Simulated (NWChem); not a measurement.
**HF (hydrogen fluoride) at PBE0/cc-pVTZ**

What is the vertical singlet–triplet gap of HF (hydrogen fluoride) at PBE0/cc-pVTZ? 

The results are computed with NWChem 7.3.0.

1 further run of the same task is left out (set aside as unsound or not needed).

**Measured values to compare with.**

From NIST CCCBDB, for the gas: dipole moment 1.82 D.

The results are compared with them further down.

### 1 The structure to begin with

HF: 2 atoms, total charge 0, spin state singlet. SMILES: `F`. Geometry: relaxed at PBE0-D4/def2-TZVP.

Bond lengths: F1–H2 0.920 Å.

### 2 Energy and forces at PBE0/cc-pVTZ

Contents of mol.nw:

```
echo
start mol
title "FH"
memory total 2200 mb

geometry units atomic noautosym nocenter noautoz
F   -0.73699319   0.27325440  -0.37114221
H    0.73699319  -0.27325440   0.37114221
end

basis spherical bse
* library cc-pVTZ
end

dft
xc pbe0
grid xfine
convergence energy 1e-08
maxiter 100
mulliken
end

task dft gradient
```

Run with:

```
$ nwchem mol.nw > mol.out
```

Output:

```text
[...]
          Wavefunction type:  closed shell.
          No. of atoms     :     2
          No. of electrons :    10
[...]
          Charge           :     0
          Spin multiplicity:     1
[...]
          AO basis - number of functions:    44
[...]
              XC Information
              --------------
                         PBE0 Method XC Functional
                     Hartree-Fock (Exact) Exchange  0.250
          PerdewBurkeErnzerhof Exchange Functional  0.750
            Perdew 1991 LDA Correlation Functional  1.000 local
           PerdewBurkeErnz. Correlation Functional  1.000 non-local
[...]
 d= 0,ls=0.0,diis     1   -100.3537725367 -1.06D+02  8.82D-03  3.58D-01     0.4
[...]
 d= 0,ls=0.0,diis     7   -100.3852822653 -3.21D-10  3.05D-08  1.77D-11     2.3
         Total DFT energy =     -100.385282265281
      One electron energy =     -150.584233711339
           Coulomb energy =       55.767555914361
    Exchange-Corr. energy =      -10.745556772358
 Nuclear repulsion energy =        5.176952304056
[...]
      Total Density - Mulliken Population Analysis
     ---------------------------------------------
    Atom       Charge   Shell Charges
 -----------   ------   -------------------------------------------------------
    1 F    9     9.32   1.94  0.28  1.04  0.64  1.58  2.37  1.46  0.00  0.01  0.00
    2 H    1     0.68   0.25  0.29  0.02  0.03  0.09  0.01
[...]
  wavefunction    = closed shell
                         DFT ENERGY GRADIENTS
    atom               coordinates                        gradient
                 x          y          z           x          y          z
   1 F      -0.736993   0.273254  -0.371142   -0.002008   0.000745  -0.001011
   2 H       0.736993  -0.273254   0.371142    0.002008  -0.000745   0.001011
[...]
```

Run time: 3.6 s. Hardware: 1 thread of Intel Xeon Platinum 8375C at 2.90GHz (Ice Lake), shared host; peak memory 0.11 GiB.

### 3 The triplet: the energy at UPBE0/cc-pVTZ

Contents of calc.nw:

```
start calc
memory total 2200 mb
geometry units angstrom noautosym nocenter noautoz
   F       -0.390000       0.144600      -0.196400
   H        0.390000      -0.144600       0.196400
end
basis "ao basis" spherical bse
   F library cc-pVTZ
   H library cc-pVTZ
end
dft
   xc pbe0
   mult 3
   grid xfine
   convergence energy 1e-08
   maxiter 100
   mulliken
end
task dft energy
```

Run with:

```
$ nwchem calc.nw > calc.out
```

Output:

```text
[...]
          Wavefunction type:  spin polarized.
          No. of atoms     :     2
          No. of electrons :    10
[...]
          Charge           :     0
          Spin multiplicity:     3
[...]
          AO basis - number of functions:    44
[...]
              XC Information
              --------------
                         PBE0 Method XC Functional
                     Hartree-Fock (Exact) Exchange  0.250
          PerdewBurkeErnzerhof Exchange Functional  0.750
            Perdew 1991 LDA Correlation Functional  1.000 local
           PerdewBurkeErnz. Correlation Functional  1.000 non-local
[...]
 d= 0,ls=0.0,diis     1    -99.9703568327 -1.05D+02  1.71D-02  2.15D-01     0.6
[...]
 d= 0,ls=0.0,diis     8   -100.0156553662 -9.62D-11  7.49D-08  6.66D-12     3.8
[...]
         Total DFT energy =     -100.015655366207
      One electron energy =     -148.074967305366
           Coulomb energy =       53.481955437918
    Exchange-Corr. energy =      -10.599596184790
 Nuclear repulsion energy =        5.176952686031
[...]
      Total Density - Mulliken Population Analysis
     ---------------------------------------------
    Atom       Charge   Shell Charges
 -----------   ------   -------------------------------------------------------
    1 F    9     8.47   1.94  0.30  1.12  0.46  1.52  2.21  0.90  0.00  0.00  0.00
    2 H    1     1.53   0.23  0.39  0.85  0.03  0.02  0.01
[...]
      <S2> =      2.0016 (Exact =     2.0000)
[...]
```

Wall time 4.5 s (1 thread of Intel Xeon Platinum 8375C at 2.90GHz (Ice Lake), shared host); peak memory 0.11 GiB.

### 4 Results

Level: PBE0/cc-pVTZ.

| quantity | value |
| --- | --- |
| singlet: total energy | -100.38528 Eh |
| singlet: dipole moment | 1.83 D |
| singlet: HOMO energy | -11.44 eV |
| singlet: LUMO energy | 1.13 eV |
| singlet: HOMO–LUMO gap | 12.57 eV |
| singlet: largest force on an atom | 0.122 eV/Å |
| triplet: total energy | -100.01566 Eh |
| triplet: dipole moment | 2.35 D |
| triplet: HOMO energy (highest over α and β) | -3.02 eV |
| triplet: ⟨S²⟩ | 2.002 |
| vertical energy of the triplet above the singlet | 10.058 eV |

**Reading.** At this shape the triplet lies 10.06 eV (970 kJ/mol) above the singlet. At PBE0/cc-pVTZ: The measured dipole moment is 1.82 D (NIST CCCBDB); the computed value is 0.01 D (0.6 %) too high.
